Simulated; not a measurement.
**AlH₅SSi: single points with varied inputs**

Aim: run AlH₅SSi under a spread of inputs, and see what each costs and gives.

Computed with an electronic-structure code, Gaussian basis. Level: the settings change from run to run.

1 further run of the same task is left out (it didn't finish).

### 1 The molecule

The geometry comes from an earlier relaxation with PBE0-D4 in a triple-zeta def2 set; it is a stationary point, not always the lowest conformer.

SMILES `[AlH2][SiH2]S`, 8 atoms, charge 0, spin multiplicity 1.

Atoms are counted from 1 here; the program's logs count them from 0.

Bond lengths: Al1–Si2 2.458 Å, Al1–H4 1.586 Å, Al1–H5 1.588 Å, Si2–S3 2.149 Å, Si2–H6 1.493 Å, Si2–H7 1.493 Å, S3–H8 1.344 Å. Angles: Si2–Al1–H4 120.7°, Si2–Al1–H5 119.4°, H4–Al1–H5 120.0°, Al1–Si2–S3 107.2°, Al1–Si2–H6 111.7°, Al1–Si2–H7 111.7°, S3–Si2–H6 110.2°, S3–Si2–H7 110.1°, H6–Si2–H7 106.0°, Si2–S3–H8 96.4°.

As a file:

```csv
atom,x (Å),y (Å),z (Å)
Al1,-1.2118,0.9167,-0.9962
Si2,0.6435,0.0238,0.3455
S3,0.2050,-2.0426,0.7405
H4,-2.4324,-0.0099,-1.4064
H5,-1.1811,2.4373,-1.4532
H6,0.8053,0.7697,1.6283
H7,1.9485,0.1450,-0.3689
H8,1.3152,-2.2971,1.4546
```

### 2 wB97X/def2-TZVPP

in.yaml reads:

```yaml
crystal:
  periodic: [false, false, false]
  atoms:
    - {symbol: Al, position_ang: [-1.211763, 0.916696, -0.996163]}
    - {symbol: Si, position_ang: [0.643546, 0.023785, 0.345493]}
    - {symbol: S, position_ang: [0.204985, -2.042578, 0.740512]}
    - {symbol: H, position_ang: [-2.432425, -0.009854, -1.406386]}
    - {symbol: H, position_ang: [-1.181107, 2.437318, -1.453171]}
    - {symbol: H, position_ang: [0.805256, 0.769651, 1.628322]}
    - {symbol: H, position_ang: [1.948537, 0.144992, -0.368918]}
    - {symbol: H, position_ang: [1.315171, -2.297109, 1.454613]}
basis:
  gaussian: {orbitals: def2-TZVPP}
hamiltonian: {xc: {name: wB97X}}
output: {forces: true}
```

Run with:

```sh
$ dft run in.yaml --threads 2 --pin off --events-out ev --progress --plain --max-ram 4352MiB
```

Log, shortened:

```text
Functional definition: wB97X
  name "wB97X"
  cite "Chai & Head-Gordon, J. Chem. Phys. 128, 084106 (2008) doi:10.1063/1.2834918"
  cite "Becke, J. Chem. Phys. 107, 8554 (1997) doi:10.1063/1.475007"
[...]
  # The coefficients of nought are those of the uniform gas.
[...]
      + exact_x_lr(omega)
[...]
      + integral(e_c_pw_opposite_spin*poly(b97_u_opposite, 1, cos1, cos2, cos3, cos4))
1156 factors; their error is unknown
265 factors; integrals over basis functions are off by at most 1.4e-5 eV
[...]
mean field -25392.00760425 eV, -933.1390681352 hartree, gradient 1.2e-5 eV, S^2 0.000000; 0 other end points of the search recorded, 0 dependent functions left out
[...]
reference -25392.00756392 eV, -933.1390666531 hartree; 24, 24 occupied and 172, 172 virtual orbitals, 1156 factors
Total energy: -25392.00756392 eV, -933.1390666531 hartree
Atom 0 at    -1.211763     0.916696    -0.996163 Å, force    -0.042803     0.033711    -0.034789 eV/Å
Atom 1 at     0.643546     0.023785     0.345493 Å, force     0.034593     0.047055     0.005134 eV/Å
Atom 2 at     0.204985    -2.042578     0.740512 Å, force     0.178861     0.035577     0.091015 eV/Å
Atom 3 at    -2.432425    -0.009854    -1.406386 Å, force     0.080508     0.059538     0.027522 eV/Å
Atom 4 at    -1.181107     2.437318    -1.453171 Å, force    -0.005864    -0.101570     0.028267 eV/Å
Atom 5 at     0.805256     0.769651     1.628322 Å, force    -0.011405    -0.066825    -0.082379 eV/Å
Atom 6 at     1.948537     0.144992    -0.368918 Å, force    -0.088783    -0.024278     0.053247 eV/Å
Atom 7 at     1.315171    -2.297109     1.454613 Å, force    -0.145107     0.016792    -0.088018 eV/Å
Dipole moment:     0.119387     0.164370     0.016812 e Å
```

It took 11 s on 2 threads of Arm Neoverse V1, shared host; peak memory 0.54 GiB.

Largest force 0.204 eV/Å, dipole 0.98 D.

### 3 wB97X-V/cc-pVTZ-DK

Options: charge -1, multiplicity 2, high accuracy, the search for lower states set to light.

in.yaml, as its differences from that of step 2:

```diff
@@ -12,4 +12,7 @@
 basis:
-  gaussian: {orbitals: def2-TZVPP}
-hamiltonian: {xc: {name: wB97X}}
-output: {forces: true}
+  gaussian: {orbitals: cc-pVTZ-DK}
+total_charge: -1
+magnetization: {spin_polarized: true, initial_magnetization: 1}
+hamiltonian: {xc: {name: wB97X-V}}
+accuracy: high
+scf: {lower_state_search: light}
```

Launched as before.

Log, shortened:

```text
Functional definition: wB97X-V
  name "wB97X-V"
  cite "Mardirossian & Head-Gordon, Phys. Chem. Chem. Phys. 16, 9904 (2014) doi:10.1039/C3CP54374A"
  cite "Becke, J. Chem. Phys. 107, 8554 (1997) doi:10.1063/1.475007"
  cite "Vydrov & Van Voorhis, J. Chem. Phys. 133, 244103 (2010) doi:10.1063/1.3521275"
[...]
      + integral(e_c_pw_opposite_spin*poly(b97_u_opposite, cos0, cos1)) + vv10(b, c)
2985 factors; integrals over basis functions are off by at most 3.4e-9 eV
529 factors; integrals over basis functions are off by at most 1.7e-9 eV
[...]
mean field -25447.23019102 eV, -935.1684607677 hartree, gradient 6.4e-8 eV, S^2 0.753801; 0 other end points of the search recorded, 0 dependent functions left out
reference -25447.23019096 eV, -935.1684607655 hartree; 25, 24 occupied and 147, 148 virtual orbitals, 2985 factors
Total energy: -25447.23019096 eV, -935.1684607655 hartree
Relativity: scalar
```

It took 86 s on 2 threads of Arm Neoverse V1, shared host; peak memory 1.5 GiB.

⟨S²⟩ 0.754.

### 4 HSE06/6-31G*

in.yaml, as its differences from that of step 3:

```diff
@@ -12,7 +12,4 @@
 basis:
-  gaussian: {orbitals: cc-pVTZ-DK}
-total_charge: -1
-magnetization: {spin_polarized: true, initial_magnetization: 1}
-hamiltonian: {xc: {name: wB97X-V}}
-accuracy: high
-scf: {lower_state_search: light}
+  gaussian: {orbitals: "6-31G*"}
+hamiltonian: {xc: {name: HSE06}}
+output: {forces: true}
```

Launched as before.

Log, shortened:

```text
Functional definition: HSE06
  name "HSE06"
  cite "Heyd, Scuseria & Ernzerhof, J. Chem. Phys. 118, 8207 (2003) doi:10.1063/1.1564060"
  cite "Krukau, Vydrov, Izmaylov & Scuseria, J. Chem. Phys. 125, 224106 (2006) doi:10.1063/1.2404663"
  cite "Heyd & Scuseria, J. Chem. Phys. 120, 7274 (2004) doi:10.1063/1.1668634"
  cite "Ernzerhof & Perdew, J. Chem. Phys. 109, 3313 (1998) doi:10.1063/1.476928"
  cite "Perdew, Burke & Ernzerhof, Phys. Rev. Lett. 77, 3865 (1996) doi:10.1103/PhysRevLett.77.3865"
  parent pbe
[...]
  # The whole range is PBE's own exchange, as in plane waves. The composition of these papers is wPBEh.
[...]
656 factors; integrals over basis functions are off by at most 8.4e-4 eV
109 factors; integrals over basis functions are off by at most 5.3e-7 eV
[...]
mean field -25379.05510189 eV, -932.6630724532 hartree, gradient 7.9e-5 eV, S^2 0.000000; 0 other end points of the search recorded, 0 dependent functions left out
[...]
reference -25379.05514927 eV, -932.6630741942 hartree; 24, 24 occupied and 43, 43 virtual orbitals, 656 factors
Total energy: -25379.05514927 eV, -932.6630741942 hartree
Atom 0 at    -1.211763     0.916696    -0.996163 Å, force     0.059423    -0.018309     0.040019 eV/Å
Atom 1 at     0.643546     0.023785     0.345493 Å, force    -0.099342     0.151461    -0.104085 eV/Å
Atom 2 at     0.204985    -2.042578     0.740512 Å, force    -0.059923    -0.120096     0.003134 eV/Å
Atom 3 at    -2.432425    -0.009854    -1.406386 Å, force    -0.073874    -0.057858    -0.024292 eV/Å
Atom 4 at    -1.181107     2.437318    -1.453171 Å, force     0.004141     0.099368    -0.028723 eV/Å
Atom 5 at     0.805256     0.769651     1.628322 Å, force     0.028099     0.028074     0.051423 eV/Å
Atom 6 at     1.948537     0.144992    -0.368918 Å, force     0.063853     0.008796    -0.010614 eV/Å
Atom 7 at     1.315171    -2.297109     1.454613 Å, force     0.077623    -0.091435     0.073138 eV/Å
Dipole moment:     0.142475     0.234744     0.007974 e Å
```

Run time: 1.8 s. Hardware: 2 threads of Arm Neoverse V1, shared host.

Largest force 0.209 eV/Å, dipole 1.32 D.

### 5 RPBE/6-31G*

Options: unrestricted orbitals, D4 dispersion, the search for lower states set to full.

in.yaml, as its differences from that of step 4:

```diff
@@ -13,3 +13,5 @@
   gaussian: {orbitals: "6-31G*"}
-hamiltonian: {xc: {name: HSE06}}
+magnetization: {spin_polarized: true, initial_magnetization: 0}
+hamiltonian: {xc: {name: RPBE}, dispersion: d4}
+scf: {lower_state_search: full}
 output: {forces: true}
```

The command is unchanged.

Log, shortened:

```text
Functional definition: RPBE
  name "RPBE"
  cite "Hammer, Hansen & Nørskov, Phys. Rev. B 59, 7413 (1999) doi:10.1103/PhysRevB.59.7413"
  cite "Perdew, Burke & Ernzerhof, Phys. Rev. Lett. 77, 3865 (1996) doi:10.1103/PhysRevLett.77.3865"
[...]
848 factors; their error is unknown
[...]
mean field -25387.66788124 eV, -932.9795862562 hartree, gradient 2.3e-5 eV, S^2 0.000000; 0 other end points of the search recorded, 0 dependent functions left out
[...]
reference -25387.66792907 eV, -932.9795880140 hartree; 24, 24 occupied and 43, 43 virtual orbitals, 848 factors
Total energy: -25388.20132908 eV, -932.9991901028 hartree
Atom 0 at    -1.211763     0.916696    -0.996163 Å, force     0.106280    -0.057213     0.079004 eV/Å
Atom 1 at     0.643546     0.023785     0.345493 Å, force    -0.151157     0.238862    -0.161021 eV/Å
Atom 2 at     0.204985    -2.042578     0.740512 Å, force    -0.440951    -0.344144    -0.144687 eV/Å
Atom 3 at    -2.432425    -0.009854    -1.406386 Å, force    -0.199971    -0.155020    -0.066213 eV/Å
Atom 4 at    -1.181107     2.437318    -1.453171 Å, force     0.007142     0.257576    -0.076382 eV/Å
Atom 5 at     0.805256     0.769651     1.628322 Å, force     0.058611     0.151787     0.229204 eV/Å
Atom 6 at     1.948537     0.144992    -0.368918 Å, force     0.254171     0.045174    -0.112050 eV/Å
Atom 7 at     1.315171    -2.297109     1.454613 Å, force     0.365875    -0.137022     0.252145 eV/Å
Dipole moment:     0.141133     0.209441     0.015119 e Å
```

Run time: 2.2 s. Hardware: 2 threads of Arm Neoverse V1, shared host.

Largest force 0.578 eV/Å, dipole 1.22 D, ⟨S²⟩ 0.000.

### 6 r2SCAN/cc-pVTZ

Options: atoms shaken by 0.15 Å, D3(BJ) with three-body dispersion, the search for lower states set to light.

in.yaml reads:

```yaml
crystal:
  periodic: [false, false, false]
  atoms:
    - {symbol: Al, position_ang: [-1.268164, 1.214447, -1.154150]}
    - {symbol: Si, position_ang: [0.591761, -0.145993, 0.251812]}
    - {symbol: S, position_ang: [0.283181, -2.077602, 0.756081]}
    - {symbol: H, position_ang: [-2.304708, 0.192945, -1.399522]}
    - {symbol: H, position_ang: [-1.298730, 2.505746, -1.483565]}
    - {symbol: H, position_ang: [0.925321, 0.685028, 1.619787]}
    - {symbol: H, position_ang: [1.652512, 0.031242, -0.301906]}
    - {symbol: H, position_ang: [1.213581, -2.473953, 1.471628]}
basis:
  gaussian: {orbitals: cc-pVTZ}
hamiltonian: {xc: {name: r2SCAN}, dispersion: d3bjatm}
scf: {lower_state_search: light}
output: {forces: true}
```

Launched as before.

Log, shortened:

```text
Functional definition: r2SCAN
  name "r2SCAN"
  cite "Furness, Kaplan, Ning, Perdew & Sun, J. Phys. Chem. Lett. 11, 8208 (2020) doi:10.1021/acs.jpclett.0c02405"
  cite "Furness, Kaplan, Ning, Perdew & Sun, J. Phys. Chem. Lett. 11, 9248 (2020) doi:10.1021/acs.jpclett.0c03077"
  parent r2scan
[...]
1116 factors; their error is unknown
[...]
mean field -25387.42722226 eV, -932.9707422018 hartree, gradient 2.2e-5 eV, S^2 0.000000; 0 other end points of the search recorded, 0 dependent functions left out
[...]
reference -25387.42723705 eV, -932.9707427454 hartree; 24, 24 occupied and 148, 148 virtual orbitals, 1116 factors
Total energy: -25387.47628564 eV, -932.9725452478 hartree
Atom 0 at    -1.268164     1.214447    -1.154150 Å, force     1.958702    -5.620289     2.680398 eV/Å
Atom 1 at     0.591761    -0.145993     0.251812 Å, force    -7.131560     3.041622     4.954373 eV/Å
Atom 2 at     0.283181    -2.077602     0.756081 Å, force    -4.095970    -1.770603    -1.944779 eV/Å
Atom 3 at    -2.304708     0.192945    -1.399522 Å, force    -1.584727    -0.995379    -0.601028 eV/Å
Atom 4 at    -1.298730     2.505746    -1.483565 Å, force     0.043016     5.494640    -1.391517 eV/Å
Atom 5 at     0.925321     0.685028     1.619787 Å, force    -0.566869    -0.671472    -1.216833 eV/Å
Atom 6 at     1.652512     0.031242    -0.301906 Å, force     8.338999     1.119876    -4.560155 eV/Å
Atom 7 at     1.213581    -2.473953     1.471628 Å, force     3.038407    -0.598394     2.079541 eV/Å
Dipole moment:    -0.013880     0.302106    -0.239834 e Å
```

Run time: 5.5 s. Hardware: 2 threads of Arm Neoverse V1, shared host.

Largest force 9.570 eV/Å, dipole 1.85 D.

### 7 B3LYP/x2c-TZVPPall

Set apart from the defaults: charge -1, multiplicity 2, coordinates scaled by 1.12.

in.yaml reads:

```yaml
crystal:
  periodic: [false, false, false]
  atoms:
    - {symbol: Al, position_ang: [-1.357175, 1.026700, -1.115703]}
    - {symbol: Si, position_ang: [0.720771, 0.026639, 0.386952]}
    - {symbol: S, position_ang: [0.229583, -2.287688, 0.829373]}
    - {symbol: H, position_ang: [-2.724316, -0.011036, -1.575152]}
    - {symbol: H, position_ang: [-1.322840, 2.729796, -1.627552]}
    - {symbol: H, position_ang: [0.901887, 0.862009, 1.823720]}
    - {symbol: H, position_ang: [2.182361, 0.162391, -0.413189]}
    - {symbol: H, position_ang: [1.472991, -2.572762, 1.629166]}
basis:
  gaussian: {orbitals: x2c-TZVPPall}
total_charge: -1
magnetization: {spin_polarized: true, initial_magnetization: 1}
hamiltonian: {xc: {name: B3LYP}}
output: {forces: true}
```

Same command.

Log, shortened:

```text
Functional definition: B3LYP
  name "B3LYP"
  cite "Stephens, Devlin, Chabalowski & Frisch, J. Phys. Chem. 98, 11623 (1994) doi:10.1021/j100096a001"
  cite "Becke, Phys. Rev. A 38, 3098 (1988) doi:10.1103/PhysRevA.38.3098"
  cite "Lee, Yang & Parr, Phys. Rev. B 37, 785 (1988) doi:10.1103/PhysRevB.37.785"
  cite "Vosko, Wilk & Nusair, Can. J. Phys. 58, 1200 (1980) doi:10.1139/p80-159"
[...]
1187 factors; their error is unknown
[...]
mean field -25451.59697870 eV, -935.3289372550 hartree, gradient 4.0e-5 eV, S^2 0.755698; 3 other end points of the search recorded, 0 dependent functions left out
[...]
reference -25451.59729083 eV, -935.3289487256 hartree; 25, 24 occupied and 171, 172 virtual orbitals, 1187 factors
Total energy: -25451.59729083 eV, -935.3289487256 hartree
Relativity: scalar
Atom 0 at    -1.357175     1.026700    -1.115703 Å, force    -0.238623    -0.000707    -0.136973 eV/Å
Atom 1 at     0.720771     0.026639     0.386952 Å, force    -0.346326     0.674998    -0.409856 eV/Å
Atom 2 at     0.229583    -2.287688     0.829373 Å, force     2.815777     1.069903     1.275409 eV/Å
Atom 3 at    -2.724316    -0.011036    -1.575152 Å, force     1.239439     0.884645     0.434182 eV/Å
Atom 4 at    -1.322840     2.729796    -1.627552 Å, force     0.048141    -1.480116     0.489929 eV/Å
Atom 5 at     0.901887     0.862009     1.823720 Å, force     0.138684    -1.235920    -1.492589 eV/Å
Atom 6 at     2.182361     0.162391    -0.413189 Å, force    -1.434213    -0.376826     1.255482 eV/Å
Atom 7 at     1.472991    -2.572762     1.629166 Å, force    -2.222880     0.464022    -1.415584 eV/Å
Dipole moment:     0.804023    -0.769848     0.701086 e Å
```

Wall time 12 s (2 threads of Arm Neoverse V1, shared host); peak memory 0.56 GiB.

Largest force 3.271 eV/Å, ⟨S²⟩ 0.756.

### 8 HSE06/cc-pVDZ

Set apart from the defaults: D3(BJ) with three-body dispersion.

in.yaml reads:

```yaml
crystal:
  periodic: [false, false, false]
  atoms:
    - {symbol: Al, position_ang: [-1.211763, 0.916696, -0.996163]}
    - {symbol: Si, position_ang: [0.643546, 0.023785, 0.345493]}
    - {symbol: S, position_ang: [0.204985, -2.042578, 0.740512]}
    - {symbol: H, position_ang: [-2.432425, -0.009854, -1.406386]}
    - {symbol: H, position_ang: [-1.181107, 2.437318, -1.453171]}
    - {symbol: H, position_ang: [0.805256, 0.769651, 1.628322]}
    - {symbol: H, position_ang: [1.948537, 0.144992, -0.368918]}
    - {symbol: H, position_ang: [1.315171, -2.297109, 1.454613]}
basis:
  gaussian: {orbitals: cc-pVDZ}
hamiltonian: {xc: {name: HSE06}, dispersion: d3bjatm}
```

Launched as before.

Log, shortened:

```text
Functional definition: HSE06
  name "HSE06"
  cite "Heyd, Scuseria & Ernzerhof, J. Chem. Phys. 118, 8207 (2003) doi:10.1063/1.1564060"
  cite "Krukau, Vydrov, Izmaylov & Scuseria, J. Chem. Phys. 125, 224106 (2006) doi:10.1063/1.2404663"
  cite "Heyd & Scuseria, J. Chem. Phys. 120, 7274 (2004) doi:10.1063/1.1668634"
  cite "Ernzerhof & Perdew, J. Chem. Phys. 109, 3313 (1998) doi:10.1063/1.476928"
  cite "Perdew, Burke & Ernzerhof, Phys. Rev. Lett. 77, 3865 (1996) doi:10.1103/PhysRevLett.77.3865"
  parent pbe
[...]
  # The whole range is PBE's own exchange, as in plane waves. The composition of these papers is wPBEh.
[...]
773 factors; integrals over basis functions are off by at most 1.1e-3 eV
87 factors; integrals over basis functions are off by at most 8.8e-7 eV
[...]
mean field -25380.46611199 eV, -932.7149261180 hartree, gradient 2.7e-5 eV, S^2 0.000000; 0 other end points of the search recorded, 0 dependent functions left out
reference -25380.46615711 eV, -932.7149277760 hartree; 24, 24 occupied and 55, 55 virtual orbitals, 773 factors
Total energy: -25380.60489965 eV, -932.7200264703 hartree
```

Wall time 1.7 s (2 threads of Arm Neoverse V1, shared host).

### 9 RPA/aug-cc-pVTZ

This run has charge +1, multiplicity 2, atoms shaken by 0.03 Å, the search for lower states set to off.

in.yaml reads:

```yaml
crystal:
  periodic: [false, false, false]
  atoms:
    - {symbol: Al, position_ang: [-1.172832, 0.935603, -0.973973]}
    - {symbol: Si, position_ang: [0.727779, 0.008660, 0.357638]}
    - {symbol: S, position_ang: [0.175474, -2.029588, 0.750927]}
    - {symbol: H, position_ang: [-2.395531, -0.005350, -1.381299]}
    - {symbol: H, position_ang: [-1.161779, 2.429531, -1.496847]}
    - {symbol: H, position_ang: [0.801831, 0.756793, 1.607808]}
    - {symbol: H, position_ang: [1.889962, 0.129849, -0.389456]}
    - {symbol: H, position_ang: [1.344517, -2.291758, 1.479953]}
basis:
  gaussian: {orbitals: aug-cc-pVTZ}
total_charge: 1
magnetization: {spin_polarized: true, initial_magnetization: 1}
hamiltonian: {xc: {name: HF}}
correlation: {method: rpa}
scf: {lower_state_search: off}
```

The command is unchanged.

Log, shortened:

```text
Functional definition: HF
  name "HF"
  cite "Fock, Z. Phys. 61, 126 (1930) doi:10.1007/BF01340294"
  parent pbe
[...]
1478 factors; integrals over basis functions are off by at most 1.4e-3 eV
[...]
mean field -25334.22281066 eV, -931.0155161386 hartree, gradient 2.5e-6 eV, S^2 0.762876; 0 other end points of the search recorded, 0 dependent functions left out
15 core orbitals not correlated: weight in the atoms' cores, before any rotation towards them, 1.000 or more for the frozen orbitals, at most 0.000 for the correlated occupied ones
reference -25334.22281066 eV, -931.0155161386 hartree; 9, 8 occupied and 241, 242 virtual orbitals, 1478 factors
Total energy: -25347.56475954 eV, -931.5058237167 hartree
Checks for a lower state left out: stability, starts, cluster_reference, orbital_swaps, neighbouring_geometries, increment
```

It took 10 s on 2 threads of Arm Neoverse V1, shared host; peak memory 0.75 GiB.

⟨S²⟩ 0.763.

### 10 CAM-B3LYP/6-31G

This run has D3(BJ) dispersion.

in.yaml reads:

```yaml
crystal:
  periodic: [false, false, false]
  atoms:
    - {symbol: Al, position_ang: [-1.211763, 0.916696, -0.996163]}
    - {symbol: Si, position_ang: [0.643546, 0.023785, 0.345493]}
    - {symbol: S, position_ang: [0.204985, -2.042578, 0.740512]}
    - {symbol: H, position_ang: [-2.432425, -0.009854, -1.406386]}
    - {symbol: H, position_ang: [-1.181107, 2.437318, -1.453171]}
    - {symbol: H, position_ang: [0.805256, 0.769651, 1.628322]}
    - {symbol: H, position_ang: [1.948537, 0.144992, -0.368918]}
    - {symbol: H, position_ang: [1.315171, -2.297109, 1.454613]}
basis:
  gaussian: {orbitals: 6-31G}
hamiltonian: {xc: {name: CAM-B3LYP}, dispersion: d3bj}
```

The command is unchanged.

Log, shortened:

```text
Functional definition: CAM-B3LYP
  name "CAM-B3LYP"
  cite "Yanai, Tew & Handy, Chem. Phys. Lett. 393, 51 (2004) doi:10.1016/j.cplett.2004.06.011"
  cite "Iikura, Tsuneda, Yanai & Hirao, J. Chem. Phys. 115, 3540 (2001) doi:10.1063/1.1383587"
  cite "Becke, Phys. Rev. A 38, 3098 (1988) doi:10.1103/PhysRevA.38.3098"
  cite "Lee, Yang & Parr, Phys. Rev. B 37, 785 (1988) doi:10.1103/PhysRevB.37.785"
  cite "Vosko, Wilk & Nusair, Can. J. Phys. 58, 1200 (1980) doi:10.1139/p80-159"
[...]
  # Exact exchange under (alpha + beta erf(omega r))/r, Becke's under what is left of 1/r.
[...]
578 factors; integrals over basis functions are off by at most 2.7e-4 eV
282 factors; integrals over basis functions are off by at most 8.4e-6 eV
[...]
mean field -25388.01024437 eV, -932.9921678693 hartree, gradient 8.6e-5 eV, S^2 0.000000; 0 other end points of the search recorded, 0 dependent functions left out
reference -25388.01038211 eV, -932.9921729309 hartree; 24, 24 occupied and 25, 25 virtual orbitals, 578 factors
Total energy: -25388.17461993 eV, -932.9982085595 hartree
```

Wall time 1.1 s (2 threads of Arm Neoverse V1, shared host).

### 11 All runs side by side

```csv
level,charge,multiplicity,geometry,functions,energy (eV),time
wB97X/def2-TZVPP,0,1,relaxed,196,-25392.008,11 s
wB97X-V/cc-pVTZ-DK,-1,2,relaxed,172,-25447.230,86 s
HSE06/6-31G*,0,1,relaxed,67,-25379.055,1.8 s
RPBE/6-31G*,0,1,relaxed,67,-25388.201,2.2 s
r2SCAN/cc-pVTZ,0,1,shaken,172,-25387.476,5.5 s
B3LYP/x2c-TZVPPall,-1,2,scaled,196,-25451.597,12 s
HSE06/cc-pVDZ,0,1,relaxed,79,-25380.605,1.7 s
RPA/aug-cc-pVTZ,1,2,shaken,265,-25347.565,10 s
CAM-B3LYP/6-31G,0,1,relaxed,49,-25388.175,1.1 s
```

### 12 What came out

| quantity | value |
| --- | --- |
| runs | 9 |
| quickest | CAM-B3LYP/6-31G, 1.1 s |
| slowest | wB97X-V/cc-pVTZ-DK, 86 s |
| spread of total energies, same state and geometry | 13.0 eV |
| dipole, same state and geometry | 0.98 to 1.32 D |

What this shows: Run time spans a factor of 78, from CAM-B3LYP/6-31G to wB97X-V/cc-pVTZ-DK. The jobs differ in tasks and options as well as level. The totals spread over 13 eV; they can't be compared across methods or bases. At the PBE0-D4/def2-TZVP geometry and in the same state, runs without warnings or point charges leave forces up to 0.58 eV/Å (RPBE/6-31G*), against 9.6 eV/Å where the atoms were moved. At that geometry and state the dipole changes by 35 % between the lowest and highest value.
